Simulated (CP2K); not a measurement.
# PM6 run of NF3 (nitrogen trifluoride)

What is the vertical ionisation energy of NF3 (nitrogen trifluoride) at PM6? 

Program for the calculation: CP2K 2026.2.

**Measured values to compare with.**

From NIST CCCBDB, for the gas: dipole moment 0.23 D.

The runs below are set against these values where they give the same quantity.

## 1. The structure to begin with

NF3: 4 atoms, total charge 0, spin state singlet. As SMILES, `FN(F)F`. Geometry: relaxed at PBE0-D4/def2-TZVP.

Bond lengths: F1–N2 1.360 Å, N2–F3 1.360 Å, N2–F4 1.360 Å. Angles: F1–N2–F3 102.1°, F1–N2–F4 102.1°, F3–N2–F4 102.1°.

## 2. The energy at PM6

Contents of calc.inp:

```
&global
    project calc
    run_type ENERGY
    print_level MEDIUM
&end global

&force_eval
    method QS
    &dft
        # Quickstep
        &qs
            method PM6
            eps_default 1.0E-10
            &se
                &coulomb
                    cutoff [angstrom] 50
                    rc_range [angstrom] 0
                &end coulomb
                &exchange
                    cutoff [angstrom] 50
                    rc_range [angstrom] 0
                &end exchange
            &end se
        &end qs
        &poisson
            periodic NONE
            poisson_solver ANALYTIC
        &end poisson
        &scf
            scf_guess ATOMIC
            eps_scf 1.0E-07
            max_scf 150
            &diagonalization
                algorithm STANDARD
            &end diagonalization
            &mixing
                method DIRECT_P_MIXING
                alpha 0.4
            &end mixing
        &end scf
        &print
            &moments
                periodic F
                reference COM
                max_moment 1
            &end moments
            &mo ON
                energies T
                occupation_numbers T
                ndigits 6
                &each
                    qs_scf 0
                &end each
                add_last NUMERIC
            &end mo
            &hirshfeld OFF
            &end hirshfeld
        &end print
    &end dft
    # structure
    &subsys
        &cell
            abc 13.3 14.1 13.6
            periodic NONE
        &end cell
        &coord
            UNIT bohr
            F      1.1603107     0.0006425     2.0162055
            N      0.6678670    -0.1401232    -0.5031396
            F     -1.2023949    -1.9019904    -0.5900481
            F     -0.6257828     2.0414900    -0.9230178
        &end coord
        &topology
            &center_coordinates
            &end center_coordinates
        &end topology
    &end subsys
&end force_eval
```

Run with:

```sh
$ OMP_NUM_THREADS=1 cp2k.psmp -i calc.inp > calc.out 2>&1
```

Standard output:

```text
CP2K| version string:                                       CP2K version 2026.2
[...]
 GLOBAL| Method name                                                        CP2K
[...]
 GLOBAL| Run type                                                         ENERGY
[...]
                             - Atoms:                                          4
[...]
                             - Spherical basis functions:                     16
[...]
 Number of electrons:                                                         26
[...]
     1 P_Mix/Diag. 0.40E+00    0.0     0.84081084       -55.2347488362 -5.52E+01
[...]
    21 DIIS/Diag.  0.22E-07    0.0     0.00000003       -58.3584426959 -6.39E-14
  *** SCF run converged in    21 steps ***
  Core-core repulsion energy [eV]:                           1744.96977864007135
  Core Hamiltonian energy [eV]:                             -2626.88609758015355
  Two-electron integral energy [eV]:                        -1412.19533305666346
  Electronic energy [eV]:                                   -3332.98376410848550
  Total energy [eV]:                                        -1588.01398546841415
  Atomic reference energy [eV]:                              1586.78178348335769
  Heat of formation [kcal/mol]:                               -28.41525506628800
[...]
 SE_DIPOLE| Moment [Debye]          0.59002763      -0.12386964      -0.44452511
 SE_DIPOLE| Derivative [a.u.]       0.00000000       0.00000000       0.00000000
 ENERGY| Total FORCE_EVAL ( QS ) energy [hartree]            -58.358442695879241
[...]
```

Run time: 0.26 s. Hardware: 1 thread of Arm Neoverse V1, shared host.

## 3. The doublet cation

Contents of molecule.inp:

```
&GLOBAL
  PROJECT_NAME molecule
  RUN_TYPE ENERGY
  PRINT_LEVEL MEDIUM
&END GLOBAL
&FORCE_EVAL
  METHOD Quickstep
  &DFT
    CHARGE 1
    MULTIPLICITY 2
    UNRESTRICTED_KOHN_SHAM T
    # Quickstep
    &QS
      METHOD PM6
      EPS_DEFAULT 1.0E-10
      &SE
        &COULOMB
          CUTOFF [angstrom] 50
          RC_RANGE [angstrom] 0
        &END COULOMB
        &EXCHANGE
          CUTOFF [angstrom] 50
          RC_RANGE [angstrom] 0
        &END EXCHANGE
      &END SE
    &END QS
    &POISSON
      PERIODIC NONE
      POISSON_SOLVER ANALYTIC
    &END POISSON
    &SCF
      SCF_GUESS ATOMIC
      EPS_SCF 1.0E-07
      MAX_SCF 150
      &DIAGONALIZATION
        ALGORITHM STANDARD
      &END DIAGONALIZATION
      &MIXING
        METHOD DIRECT_P_MIXING
        ALPHA 0.4
      &END MIXING
    &END SCF
    # extra output
    &PRINT
      &MOMENTS
        PERIODIC F
        REFERENCE COM
        MAX_MOMENT 1
      &END MOMENTS
      &MO ON
        ENERGIES T
        OCCUPATION_NUMBERS T
        NDIGITS 6
        &EACH
          QS_SCF 0
        &END EACH
        ADD_LAST NUMERIC
      &END MO
      &HIRSHFELD OFF
      &END HIRSHFELD
    &END PRINT
  &END DFT
  &SUBSYS
    # vacuum box
    &CELL
      ABC [angstrom] 13.3 14.1 13.6
      PERIODIC NONE
    &END CELL
    &COORD
      UNIT bohr
      F      1.1603107     0.0006425     2.0162055
      N      0.6678670    -0.1401232    -0.5031396
      F     -1.2023949    -1.9019904    -0.5900481
      F     -0.6257828     2.0414900    -0.9230178
    &END COORD
    &TOPOLOGY
      &CENTER_COORDINATES
      &END CENTER_COORDINATES
    &END TOPOLOGY
  &END SUBSYS
&END FORCE_EVAL
```

Run with:

```sh
$ OMP_NUM_THREADS=1 cp2k.psmp -i molecule.inp -o molecule.out
```

Standard output:

```text
CP2K| version string:                                       CP2K version 2026.2
[...]
 GLOBAL| Method name                                                        CP2K
[...]
 GLOBAL| Run type                                                         ENERGY
[...]
                             - Atoms:                                          4
[...]
                             - Spherical basis functions:                     16
[...]
 Number of electrons:                                                         13
[...]
     1 P_Mix/Diag. 0.40E+00    0.0     0.44420206       -54.3863298524 -5.44E+01
[...]
    23 DIIS/Diag.  0.43E-07    0.0     0.00000005       -57.9130601083 -1.42E-14
  *** SCF run converged in    23 steps ***
  Core-core repulsion energy [eV]:                           1744.96977864007135
  Core Hamiltonian energy [eV]:                             -2542.79406409193734
  Two-electron integral energy [eV]:                        -1556.14044692806010
  Electronic energy [eV]:                                   -3320.86428755596717
  Total energy [eV]:                                        -1575.89450891589581
  Atomic reference energy [eV]:                              1586.78178348335769
  Heat of formation [kcal/mol]:                               251.06653581392516
[...]
 SE_DIPOLE| Moment [Debye]         -0.46184279       0.09693257       0.34791314
 SE_DIPOLE| Derivative [a.u.]       0.00000000       0.00000000       0.00000000
 ENERGY| Total FORCE_EVAL ( QS ) energy [hartree]            -57.913060108341412
[...]
```

It took 0.28 s on 1 thread of Arm Neoverse V1, shared host.

## 4. What came out

Level: PM6.

| quantity | value |
| --- | --- |
| singlet NF3: total energy | -58.35844 Eh |
| singlet NF3: dipole moment | 0.75 D |
| singlet NF3: HOMO energy | -12.60 eV |
| singlet NF3: heat of formation | -28.4 kcal/mol |
| doublet cation: total energy | -57.91306 Eh |
| doublet cation: HOMO energy (highest over α and β) | -21.79 eV |
| doublet cation: heat of formation | 251.1 kcal/mol |
| vertical ionisation energy (to the doublet cation) | 12.119 eV |

**Reading.** The vertical ionisation energy comes to 12.12 eV (279 kcal/mol). The measured dipole moment is 0.23 D (NIST CCCBDB); the computed value is 0.52 D (226 %) too high.
